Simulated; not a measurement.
System: rock-salt CaTe. Method: r²SCAN+SOC (plane waves, PAW).

Settings: plane-wave cutoff 560 eV, 10×10×10 k mesh, Fermi–Dirac smearing 0.01 eV, PAW data made under PBE.

Energies at three volumes about the minimum:

| V (Å³/atom) | E − E_lowest (meV/atom) |
|---|---|
| 31.812 | 1.68 |
| 32.461 | 0.00 |
| 33.110 | 1.56 |

Fit a parabola by hand: where is the minimum, what lattice constant follows, and what is the bulk modulus?

Slopes: (0.00 − 1.68)/(32.461 − 31.812) = -2.589 and (1.56 − 0.00)/(33.110 − 32.461) = 2.404 meV/Å³. Curvature E″ = 2 × (2.404 − (-2.589))/(33.110 − 31.812) = 7.693 meV/Å⁶. From the middle of the first interval, the slope vanishes at V0 = 32.1365 − (-2.589)/7.693 = 32.473 Å³/atom. B = V0 E″ = 32.473 × 7.693 meV/Å³ × 0.1602 GPa per meV/Å³ = 40.0 GPa. With 8 atoms in the cube, a = (8 × 32.473)^(1/3) = 6.381 Å. The full Birch–Murnaghan fit to all volumes gives V0 = 32.462 Å³/atom and B0 = 39.9 GPa.

Measured, for comparison: bulk modulus 41.8 GPa (temperature not stated, not corrected to a static lattice; as tabulated in Roshan et al. (2021), arXiv:2110.13857); lattice constant a 6.348 Å (room temperature, not corrected to a static lattice; as tabulated in Lucero et al. (2012), arXiv:1111.4515). Computed (rounded) less measured: bulk modulus -5 %.
